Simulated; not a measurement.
Sb2S3 (Pnma): measured values beside static-lattice DFT from the program (plane waves, PAW), each functional on its own relaxed cell.

Basis and source of the measured values:
- gap: indirect, UV-vis, bulk at ambient condition; temperature not stated; as given in Phase transition mechanism and bandgap engineering of Sb2S3 at gigapascal pressures (2021), PMC9814834
- ΔH_f: room temperature; 298 K; as given in Amanda Wang, Ryan Kingsbury, Matthew McDermott et al., Scientific Reports (2021), doi:10.1038/s41598-021-94550-5

```tsv
quantity	measured	LDA	PBE
gap (eV)	1.73	1.09	…
ΔH_f (eV/atom)	-0.42	-0.31	…
```

Fill in the missing entries.


- gap (eV), PBE: 1.30
- ΔH_f (eV/atom), PBE: -0.26

Where the basis is not the static lattice, differences also hold thermal and zero-point effects, which the calculations leave out.

Weakly bound layers, chains or molecules computed without a dispersion correction, so cells and soft constants are ill determined: Sb2S3, Pnma (Pearson symbol oP20) with LDA; Sb2S3, Pnma (Pearson symbol oP20) with PBE. All cells were relaxed under the symmetry of their starts (and spin orders); stability against distortions was not tested throughout. Spin–orbit coupling is left out wherever it is not named.

Potentials: the later of the program's two PAW sets.

The program is a plane-wave DFT code.

Formation energies count from the lowest solids of the elements computed at the same level, not from gases.
